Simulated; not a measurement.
Species: C$_{3}$H$_{7}$, charge 0, doublet. C3H7 (SMILES C[CH]C, doublet).
B3LYP-D3(BJ)/def2-TZVP minimum from the program:
```xyz
10

C      0.0078     0.5370    -0.0037
C      0.0099    -0.1884     1.2924
C      0.0104    -0.2064    -1.2896
H     -0.1967     1.6000    -0.0111
H      0.1792     0.4802     2.1373
H      0.1802     0.4505    -2.1437
H     -0.9463    -0.7046     1.4747
H      0.7800    -0.9680     1.3143
H      0.7806    -0.9861    -1.3004
H     -0.9456    -0.7250    -1.4652
```
Charge 0, spin multiplicity 2.

Total energies in hartree. Open shells are spin-unrestricted; no spin-orbit coupling. Cores are frozen in correlated methods. No relativity. For partners of very few electrons the exact lower level stands in for a higher one.

```tsv
species	HF/cc-pVTZ	CCSD(T)/cc-pVTZ	HF/cc-pVQZ	CCSD(T)/cc-pVQZ	CCSD(T)/cc-pVDZ	CCSDT(Q)/cc-pVDZ
1: C3H7 (SMILES C[CH]C, doublet)	-117.67919	-118.24596	-117.68682	-118.28099	-118.11766	-118.11923
2: C (triplet)	-37.69157	-37.78076	-37.69331	-37.78654	-37.76038	-37.76071
3: H (doublet)	-0.49981	-0.49981	-0.49995	-0.49995	-0.49928	-0.49928
```

Work out the enthalpy of formation at 298 K (by atomisation, with harmonic B3LYP-D3(BJ) thermal terms and the atoms' measured values of the G2/97 table; no spin-orbit terms) in kcal/mol: take Hartree-Fock from cc-pVQZ, extrapolate the CCSD(T) correlation energy as X^-3 (X = 3, 4), and add CCSDT(Q) - CCSD(T) in cc-pVDZ. The further terms named in the bracket sum to +1.46991 hartree. 1 hartree = 627.51 kcal/mol.


Species 1: correlation (64·(-0.59417) - 27·(-0.56677))/37 = -0.61416; step -0.00157; E1 = -117.68682 + (-0.61416) + (-0.00157) = -118.30255
Species 2: correlation (64·(-0.09323) - 27·(-0.08919))/37 = -0.09618; step -0.00033; E2 = -37.69331 + (-0.09618) + (-0.00033) = -37.78982
Species 3: correlation (64·(0.00000) - 27·(0.00000))/37 = 0.00000; step +0.00000; E3 = -0.49995 + (0.00000) + (+0.00000) = -0.49995
+1·E1 -3·E2 -7·E3 +1.46991 = 0.03647 hartree = 22.9 kcal/mol. Measured: 21.5 kcal/mol, 90.0 kJ/mol (G2/97 table in ASE (Curtiss et al.)); atomic spin-orbit terms, which the calculations lack, would raise the computed values. The composite differs from it by +1.4 kcal/mol; core, relativistic and spin-orbit terms are not in it.
